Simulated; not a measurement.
# AlH₃Cl (doublet): wave-function methods side by side at distance Al1–H4 along a hydrogen transfer = 1.586 Å, cc-pVDZ

Aim: climb from Hartree-Fock through coupled cluster and multireference methods for AlH₃Cl (doublet) at one geometry and basis, and see what each rung misses.

Method: cc-pVDZ, core rule «outside noble gas», up to 10 orbitals frozen; program: unnamed code, Gaussian basis.

The runs, in order: UHF; CCSD(T) on ROHF; CCSD(T) on UHF; BCCD(T) on ROHF; CISD; CCSDT(Q) on ROHF; CCSDT(Q) on UHF; CASSCF and MRCISD+Q, 3 electrons in 3 orbitals; CASSCF and NEVPT2, 3 electrons in 3 orbitals.

13 further runs of the same task are left out: 9 for a known fault of the program, 4 that didn't finish.

## (1) What is computed

The geometry derives from fragments relaxed apart (PBE0/def2-TZVP) and kept rigid, so it is no stationary point. A hydrogen atom is moved between rigid fragments.

5 atoms, charge 0, spin multiplicity 2.

Atoms are counted from 1 here; the program's logs count them from 0.

Bond lengths: Al1–H2 1.586 Å, Al1–H3 1.586 Å, Al1–H4 1.586 Å. Angles: H2–Al1–H3 120.0°, H2–Al1–H4 120.0°, H3–Al1–H4 120.0°.

In the tables R marks a restricted open-shell determinant and U an unrestricted one; 'pair' is the active space of 3 electrons in 3 orbitals; energies count from the table's Hartree-Fock row.

## (2) UHF

in.yaml reads:

```yaml
crystal:
  periodic: [false, false, false]
  atoms:
    - {symbol: Al, position_ang: [-1.811149, 0.000000, 0.000000]}
    - {symbol: H, position_ang: [-2.604073, 1.373384, 0.000000]}
    - {symbol: H, position_ang: [-2.604073, -1.373384, 0.000000]}
    - {symbol: H, position_ang: [-0.225302, 0.000000, 0.000000]}
    - {symbol: Cl, position_ang: [1.532851, 0.000000, 0.000000]}
basis:
  gaussian: {orbitals: cc-pVDZ}
magnetization: {spin_polarized: true, initial_magnetization: 1}
hamiltonian: {xc: hf}
output: {orbitals: {seedname: orbitals}}
```

The run is started by

```sh
dft run in.yaml --threads 1 --pin off --events-out ev --progress --plain --max-ram 2393MiB
```

Output:

```text
Functional definition: HF
  name "HF"
  cite "Fock, Z. Phys. 61, 126 (1930) doi:10.1007/BF01340294"
  parent pbe
  exchange = exact_x
  correlation = 0
506 factors; integrals over basis functions are off by at most 1.6e-3 eV
mean field evaluation 1: about -19130.4617 eV, gradient 1.1e1 eV
mean field evaluation 2: about -19130.4630 eV, gradient 1.1e1 eV
mean field evaluation 4: about -19131.9847 eV, gradient 2.1e0 eV
mean field evaluation 8: about -19132.1358 eV, gradient 1.4e-1 eV
mean field evaluation 16: about -19125.7111 eV, gradient 1.0e1 eV
mean field evaluation 32: about -19132.0905 eV, gradient 1.0e0 eV
mean field -19132.13642899 eV, -703.0930455375 hartree, gradient 1.2e-5 eV, S^2 0.767326; 0 other end points of the search recorded, 0 dependent functions left out
reference -19132.13642899 eV, -703.0930455375 hartree; 17, 16 occupied and 34, 35 virtual orbitals, 506 factors
Total energy: -19132.13642899 eV, -703.0930455375 hartree
```

Run time: 0.63 s. Hardware: 1 thread of Arm Neoverse V1, shared host.

From the report: ⟨S²⟩ of the determinant 0.767 (pure doublet: 0.75).

## (3) CCSD(T) on ROHF

Edit in.yaml of step 2 so:

```diff
@@ -10,4 +10,3 @@
   gaussian: {orbitals: cc-pVDZ}
-magnetization: {spin_polarized: true, initial_magnetization: 1}
-hamiltonian: {xc: hf}
-output: {orbitals: {seedname: orbitals}}
+magnetization: {spin_polarized: false, initial_magnetization: 1}
+correlation: {method: ccsd_t, electrons: outside_noble_gas}
```

The command is unchanged.

Output, cut to the lines that bear on the results:

```text
Functional definition: HF
  name "HF"
  cite "Fock, Z. Phys. 61, 126 (1930) doi:10.1007/BF01340294"
  parent pbe
[...]
506 factors; integrals over basis functions are off by at most 1.6e-3 eV
[...]
mean field -19131.97031746 eV, -703.0869410515 hartree, gradient 1.4e-6 eV, S^2 0.750000; 7 other end points of the search recorded, 0 dependent functions left out
[...]
determinant -19131.97031746 eV, -703.0869410515 hartree, with singles and doubles -19138.68128626 eV, -703.3335646058 hartree
determinant -19130.46607797 eV, -703.0316612697 hartree, with singles and doubles -19137.01988558 eV, -703.2725092569 hartree
determinant -19130.44976870 eV, -703.0310619151 hartree, with singles and doubles -19137.00363114 eV, -703.2719119174 hartree
10 core orbitals not correlated: weight in the atoms' cores, before any rotation towards them, 1.000 or more for the frozen orbitals, at most 0.000 for the correlated occupied ones
reference -19131.97031746 eV, -703.0869410515 hartree; 7, 6 occupied and 34, 35 virtual orbitals, 506 factors
second order -5.59688997 eV of doubles, -0.09785807 eV of singles
cycle   1  -6.71083433 eV  change    1.3e-4 eV  update   6.7e-4
[...]
cycle   7  -6.71101146 eV  change   -5.0e-6 eV  update   2.5e-6
perturbative correction -0.10415532 eV, -0.0038276373 hartree
Total energy: -19138.78548424 eV, -703.3373938111 hartree
```

Wall time 4.3 s (1 thread of Arm Neoverse V1, shared host).

From the report: correlation -6.8152 eV; T1 0.020; largest double amplitude 0.04.

## (4) CCSD(T) on UHF

Edit in.yaml of step 3 so:

```diff
@@ -10,3 +10,3 @@
   gaussian: {orbitals: cc-pVDZ}
-magnetization: {spin_polarized: false, initial_magnetization: 1}
+magnetization: {spin_polarized: true, initial_magnetization: 1}
 correlation: {method: ccsd_t, electrons: outside_noble_gas}
```

The command is unchanged.

Output, cut to the lines that bear on the results:

```text
Functional definition: HF
  name "HF"
  cite "Fock, Z. Phys. 61, 126 (1930) doi:10.1007/BF01340294"
  parent pbe
[...]
506 factors; integrals over basis functions are off by at most 1.6e-3 eV
[...]
mean field -19132.13642899 eV, -703.0930455375 hartree, gradient 1.7e-6 eV, S^2 0.767326; 6 other end points of the search recorded, 0 dependent functions left out
determinant -19132.13642899 eV, -703.0930455375 hartree, with singles and doubles -19138.68444307 eV, -703.3336806164 hartree
determinant -19130.57694931 eV, -703.0357357162 hartree, with singles and doubles -19137.02263417 eV, -703.2726102660 hartree
determinant -19130.56056547 eV, -703.0351336213 hartree, with singles and doubles -19137.00638333 eV, -703.2720130585 hartree
10 core orbitals not correlated: weight in the atoms' cores, before any rotation towards them, 1.000 or more for the frozen orbitals, at most 0.000 for the correlated occupied ones
reference -19132.13642899 eV, -703.0930455375 hartree; 7, 6 occupied and 34, 35 virtual orbitals, 506 factors
second order -5.49685983 eV of doubles, -0.00000000 eV of singles
cycle   1  -6.54799869 eV  change    1.5e-5 eV  update   7.4e-4
[...]
cycle   7  -6.54829744 eV  change   -7.9e-6 eV  update   2.4e-6
perturbative correction -0.10062396 eV, -0.0036978622 hartree
Total energy: -19138.78535038 eV, -703.3373888919 hartree
```

It took 3.8 s on 1 thread of Arm Neoverse V1, shared host.

From the report: ⟨S²⟩ of the determinant 0.767 (pure doublet: 0.75); correlation -6.6489 eV; T1 0.015; largest double amplitude 0.04.

## (5) BCCD(T) on ROHF

Edit in.yaml of step 4 so:

```diff
@@ -10,3 +10,3 @@
   gaussian: {orbitals: cc-pVDZ}
-magnetization: {spin_polarized: true, initial_magnetization: 1}
-correlation: {method: ccsd_t, electrons: outside_noble_gas}
+magnetization: {spin_polarized: false, initial_magnetization: 1}
+correlation: {method: bccd_t, electrons: outside_noble_gas}
```

Launched as before.

Output, cut to the lines that bear on the results:

```text
Functional definition: HF
  name "HF"
  cite "Fock, Z. Phys. 61, 126 (1930) doi:10.1007/BF01340294"
  parent pbe
[...]
506 factors; integrals over basis functions are off by at most 1.6e-3 eV
[...]
mean field -19131.97031746 eV, -703.0869410515 hartree, gradient 1.4e-6 eV, S^2 0.750000; 7 other end points of the search recorded, 0 dependent functions left out
[...]
determinant -19131.97031746 eV, -703.0869410515 hartree, with singles and doubles -19138.68128626 eV, -703.3335646058 hartree
determinant -19130.46607797 eV, -703.0316612697 hartree, with singles and doubles -19137.01988558 eV, -703.2725092569 hartree
determinant -19130.44976870 eV, -703.0310619151 hartree, with singles and doubles -19137.00363114 eV, -703.2719119174 hartree
10 core orbitals not correlated: weight in the atoms' cores, before any rotation towards them, 1.000 or more for the frozen orbitals, at most 0.000 for the correlated occupied ones
reference -19131.97031746 eV, -703.0869410515 hartree; 7, 6 occupied and 34, 35 virtual orbitals, 506 factors
second order -5.59688997 eV of doubles, -0.09785807 eV of singles
cycle   1  -6.71083345 eV  change    1.4e-4 eV  update   4.8e-3
[...]
cycle   8  -6.70793606 eV  change   -2.6e-6 eV  update   8.6e-6
perturbative correction -0.10742798 eV, -0.0039479056 hartree
Total energy: -19138.78568150 eV, -703.3374010604 hartree
```

Run time: 4.7 s. Hardware: 1 thread of Arm Neoverse V1, shared host.

From the report: correlation -6.8154 eV; largest double amplitude 0.04.

## (6) CISD

Edit in.yaml of step 5 so:

```diff
@@ -11,2 +11,2 @@
 magnetization: {spin_polarized: false, initial_magnetization: 1}
-correlation: {method: bccd_t, electrons: outside_noble_gas}
+correlation: {active_space: {ras: {orbitals: [6, 1, 34], electrons: 13, max_holes: 2, max_particles: 2}, fixed_orbitals: true}}
```

Same command.

Output:

```text
Functional definition: HF
  name "HF"
  cite "Fock, Z. Phys. 61, 126 (1930) doi:10.1007/BF01340294"
  parent pbe
  exchange = exact_x
  correlation = 0
506 factors; integrals over basis functions are off by at most 1.6e-3 eV
mean field evaluation 1: about -19130.3197 eV, gradient 1.4e1 eV
mean field evaluation 2: about -19130.3209 eV, gradient 1.4e1 eV
mean field evaluation 4: about -19131.8691 eV, gradient 1.9e0 eV
mean field evaluation 8: about -19131.9700 eV, gradient 1.5e-1 eV
mean field evaluation 16: about -19130.4433 eV, gradient 1.1e0 eV
mean field evaluation 32: about -19130.5903 eV, gradient 9.2e-1 eV
mean field evaluation 64: about -19131.9700 eV, gradient 1.4e-1 eV
mean field -19131.97031746 eV, -703.0869410515 hartree, gradient 1.4e-6 eV, S^2 0.750000; 6 other end points of the search recorded, 0 dependent functions left out
reference -19131.97031746 eV, -703.0869410515 hartree; 17, 16 occupied and 34, 35 virtual orbitals, 506 factors
state -19138.13608114 eV, -703.3135286872 hartree
Total energy: -19138.13608114 eV, -703.3135286872 hartree
```

It took 4.4 s on 1 thread of Arm Neoverse V1, shared host.

From the report: 29,323 determinants.

## (7) CCSDT(Q) on ROHF

Edit in.yaml of step 6 so:

```diff
@@ -11,2 +11,2 @@
 magnetization: {spin_polarized: false, initial_magnetization: 1}
-correlation: {active_space: {ras: {orbitals: [6, 1, 34], electrons: 13, max_holes: 2, max_particles: 2}, fixed_orbitals: true}}
+correlation: {method: ccsdt_q, electrons: outside_noble_gas}
```

Same command.

Output, cut to the lines that bear on the results:

```text
Functional definition: HF
  name "HF"
  cite "Fock, Z. Phys. 61, 126 (1930) doi:10.1007/BF01340294"
  parent pbe
[...]
953 factors; integrals over basis functions are off by at most 2.6e-7 eV
[...]
mean field -19131.97038649 eV, -703.0869435882 hartree, gradient 1.4e-6 eV, S^2 0.750000; 7 other end points of the search recorded, 0 dependent functions left out
[...]
determinant -19131.97038649 eV, -703.0869435882 hartree, with singles and doubles -19138.68138228 eV, -703.3335681346 hartree
determinant -19130.46614427 eV, -703.0316637061 hartree, with singles and doubles -19137.01996850 eV, -703.2725123042 hartree
determinant -19130.44983463 eV, -703.0310643381 hartree, with singles and doubles -19137.00371379 eV, -703.2719149546 hartree
10 core orbitals not correlated: weight in the atoms' cores, before any rotation towards them, 1.000 or more for the frozen orbitals, at most 0.000 for the correlated occupied ones
reference -19131.97038649 eV, -703.0869435882 hartree; 7, 6 occupied and 34, 35 virtual orbitals, 953 factors
second order -5.59695561 eV of doubles, -0.09785859 eV of singles
cycle   1  -6.44237551 eV  change   -7.5e-1 eV  update   6.9e-2
[...]
cycle  16  -6.83587396 eV  change   -8.8e-7 eV  update   8.7e-7
perturbative correction -0.00831579 eV, -0.0003055996 hartree
Total energy: -19138.81457624 eV, -703.3384629222 hartree
```

It took 55 s on 1 thread of Arm Neoverse V1, shared host; peak memory 0.7 GiB.

From the report: correlation -6.8442 eV; T1 0.020; largest double amplitude 0.04.

## (8) CCSDT(Q) on UHF

Edit in.yaml of step 7 so:

```diff
@@ -10,3 +10,3 @@
   gaussian: {orbitals: cc-pVDZ}
-magnetization: {spin_polarized: false, initial_magnetization: 1}
+magnetization: {spin_polarized: true, initial_magnetization: 1}
 correlation: {method: ccsdt_q, electrons: outside_noble_gas}
```

Same command.

Output, cut to the lines that bear on the results:

```text
Functional definition: HF
  name "HF"
  cite "Fock, Z. Phys. 61, 126 (1930) doi:10.1007/BF01340294"
  parent pbe
[...]
953 factors; integrals over basis functions are off by at most 2.6e-7 eV
[...]
mean field -19132.13649937 eV, -703.0930481241 hartree, gradient 1.8e-6 eV, S^2 0.767326; 6 other end points of the search recorded, 0 dependent functions left out
determinant -19132.13649937 eV, -703.0930481241 hartree, with singles and doubles -19138.68453899 eV, -703.3336841417 hartree
determinant -19130.57701575 eV, -703.0357381581 hartree, with singles and doubles -19137.02271743 eV, -703.2726133257 hartree
determinant -19130.56063155 eV, -703.0351360497 hartree, with singles and doubles -19137.00646598 eV, -703.2720160961 hartree
10 core orbitals not correlated: weight in the atoms' cores, before any rotation towards them, 1.000 or more for the frozen orbitals, at most 0.000 for the correlated occupied ones
reference -19132.13649937 eV, -703.0930481241 hartree; 7, 6 occupied and 34, 35 virtual orbitals, 953 factors
second order -5.49692427 eV of doubles, -0.00000000 eV of singles
cycle   1  -6.26510223 eV  change   -7.7e-1 eV  update   6.9e-2
[...]
cycle  16  -6.67014725 eV  change   -1.2e-6 eV  update   9.9e-7
perturbative correction -0.00816509 eV, -0.0003000614 hartree
Total energy: -19138.81481171 eV, -703.3384715756 hartree
```

Wall time 46 s (1 thread of Arm Neoverse V1, shared host); peak memory 0.55 GiB.

From the report: ⟨S²⟩ of the determinant 0.767 (pure doublet: 0.75); correlation -6.6783 eV; T1 0.015; largest double amplitude 0.04.

## (9) CASSCF and MRCISD+Q, 3 electrons in 3 orbitals

Edit in.yaml of step 8 so:

```diff
@@ -10,3 +10,3 @@
   gaussian: {orbitals: cc-pVDZ}
-magnetization: {spin_polarized: true, initial_magnetization: 1}
-correlation: {method: ccsdt_q, electrons: outside_noble_gas}
+magnetization: {spin_polarized: false, initial_magnetization: 1}
+correlation: {method: fic_mrcisd_q, electrons: outside_noble_gas, active_space: {window: {electrons: 3, orbitals: 3}}}
```

The command is unchanged.

Output, cut to the lines that bear on the results:

```text
Functional definition: HF
  name "HF"
  cite "Fock, Z. Phys. 61, 126 (1930) doi:10.1007/BF01340294"
  parent pbe
[...]
506 factors; integrals over basis functions are off by at most 1.6e-3 eV
[...]
mean field -19131.97031746 eV, -703.0869410515 hartree, gradient 1.4e-6 eV, S^2 0.750000; 6 other end points of the search recorded, 0 dependent functions left out
reference -19131.97031746 eV, -703.0869410515 hartree; 17, 16 occupied and 34, 35 virtual orbitals, 506 factors
state -19132.35978916 eV, -703.1012538725 hartree
contracted CI cycle   1: correlation 0.00000000 eV, 0.0000000000 hartree, residual 2.00e1 eV
contracted CI cycle   2: correlation -5.69852615 eV, -0.2094169734 hartree, residual 2.74e0 eV
contracted CI cycle   3: correlation -5.82926439 eV, -0.2142215153 hartree, residual 6.33e-1 eV
contracted CI cycle   4: correlation -5.83647785 eV, -0.2144866047 hartree, residual 1.71e-1 eV
contracted CI cycle   5: correlation -5.83707361 eV, -0.2145084986 hartree, residual 5.51e-2 eV
contracted CI cycle   6: correlation -5.83713450 eV, -0.2145107365 hartree, residual 1.72e-2 eV
contracted CI cycle   7: correlation -5.83714038 eV, -0.2145109525 hartree, residual 5.51e-3 eV
contracted CI cycle   8: correlation -5.83714096 eV, -0.2145109736 hartree, residual 1.63e-3 eV
contracted CI cycle   9: correlation -5.83714100 eV, -0.2145109753 hartree, residual 4.99e-4 eV
state -19132.35978916 eV, -703.1012538725 hartree; corrected -19138.76800927 eV, -703.3367516179 hartree
Total energy: -19138.76800927 eV, -703.3367516179 hartree
```

Wall time 3.8 s (1 thread of Arm Neoverse V1, shared host).

From the report: 9 determinants; active occupations 1.98, 1.00, 0.02.

## (10) CASSCF and NEVPT2, 3 electrons in 3 orbitals

Edit in.yaml of step 9 so:

```diff
@@ -11,2 +11,2 @@
 magnetization: {spin_polarized: false, initial_magnetization: 1}
-correlation: {method: fic_mrcisd_q, electrons: outside_noble_gas, active_space: {window: {electrons: 3, orbitals: 3}}}
+correlation: {method: sc_nevpt2, electrons: outside_noble_gas, active_space: {window: {electrons: 3, orbitals: 3}}}
```

Same command.

Output:

```text
Functional definition: HF
  name "HF"
  cite "Fock, Z. Phys. 61, 126 (1930) doi:10.1007/BF01340294"
  parent pbe
  exchange = exact_x
  correlation = 0
506 factors; integrals over basis functions are off by at most 1.6e-3 eV
mean field evaluation 1: about -19130.3197 eV, gradient 1.4e1 eV
mean field evaluation 2: about -19130.3209 eV, gradient 1.4e1 eV
mean field evaluation 4: about -19131.8691 eV, gradient 1.9e0 eV
mean field evaluation 8: about -19131.9700 eV, gradient 1.5e-1 eV
mean field evaluation 16: about -19130.4433 eV, gradient 1.1e0 eV
mean field evaluation 32: about -19130.5903 eV, gradient 9.2e-1 eV
mean field evaluation 64: about -19131.9700 eV, gradient 1.4e-1 eV
mean field -19131.97031746 eV, -703.0869410515 hartree, gradient 1.4e-6 eV, S^2 0.750000; 6 other end points of the search recorded, 0 dependent functions left out
reference -19131.97031746 eV, -703.0869410515 hartree; 17, 16 occupied and 34, 35 virtual orbitals, 506 factors
state -19132.35978916 eV, -703.1012538725 hartree
state -19132.35978916 eV, -703.1012538725 hartree; corrected -19137.66165513 eV, -703.2960938529 hartree
Total energy: -19137.66165513 eV, -703.2960938529 hartree
```

Run time: 3.5 s. Hardware: 1 thread of Arm Neoverse V1, shared host.

From the report: 9 determinants; active occupations 1.98, 1.00, 0.02.

## (11) All levels against the top one

The yardstick is UCCSDT(Q), where the cluster series has nearly closed. Rows without a time come out of other runs: HF, MP2 and CCSD of CCSD(T), CCSDT of CCSDT(Q), CASSCF and MRCISD of the multireference runs.

Differences are taken before rounding.

```csv
method,energy from the lowest RHF (kcal/mol),from UCCSDT(Q) (kcal/mol),time
RHF,0.00,+157.84,
UHF,-3.83,+154.01,
RMP2,-131.32,+26.51,
UMP2,-130.59,+27.25,
CISD,-142.19,+15.65,4.4 s
RCCSD,-154.76,+3.08,
UCCSD,-154.84,+3.00,
RCCSD(T),-157.16,+0.68,4.3 s
UCCSD(T),-157.16,+0.68,3.8 s
BCCD(T),-157.17,+0.67,4.7 s
RCCSDT,-157.64,+0.20,
UCCSDT,-157.65,+0.19,
RCCSDT(Q),-157.83,+0.01,55 s
UCCSDT(Q),-157.84,0,46 s
CASSCF pair,-8.98,+148.86,
NEVPT2 pair,-131.25,+26.59,3.5 s
MRCISD pair,-143.59,+14.25,
MRCISD+Q pair,-156.76,+1.08,3.8 s
```

Among the levels timed on like hardware and quicker than the yardstick, those that no quicker one beats, quickest first: NEVPT2 pair (3.5 s, +26.59 kcal/mol); MRCISD+Q pair (3.8 s, +1.08 kcal/mol); UCCSD(T) (3.8 s, +0.68 kcal/mol); RCCSD(T) (4.3 s, +0.68 kcal/mol); BCCD(T) (4.7 s, +0.67 kcal/mol).

## (12) Results

| quantity | value |
| --- | --- |
| UCCSDT(Q) below the RHF energy | -6.8445 eV |
| RMP2 from UCCSDT(Q) | +26.51 kcal/mol |
| UMP2 from UCCSDT(Q) | +27.25 kcal/mol |
| RCCSD from UCCSDT(Q) | +3.08 kcal/mol |
| RCCSD(T) from UCCSDT(Q) | +0.68 kcal/mol |
| UCCSD(T) from UCCSDT(Q) | +0.68 kcal/mol |
| RCCSDT(Q) from UCCSDT(Q) | +0.01 kcal/mol |
| NEVPT2 pair from UCCSDT(Q) | +26.59 kcal/mol |
| MRCISD+Q pair from UCCSDT(Q) | +1.08 kcal/mol |
| levels within 1 kcal/mol (43 meV) | RCCSD(T), UCCSD(T), BCCD(T), RCCSDT, UCCSDT, RCCSDT(Q) |
| T1 diagnostic | 0.020 |

In words: RCCSD(T) misses by +0.68 kcal/mol, 0.4 % of the correlation energy. Of the multireference levels listed MRCISD+Q pair comes nearest in total energy (+1.08 kcal/mol), which doesn't show that its space is the better one. These misses are within one basis, not against nature; the frozen cores of restricted and unrestricted runs differ, which can shift their rows.

For cost: BCCD(T) gets within 0.67 kcal/mol in 4.7 s, where UCCSDT(Q) took 46 s; the quickest level in the cost chart, NEVPT2 pair, takes 3.5 s and misses by 26.59 kcal/mol.
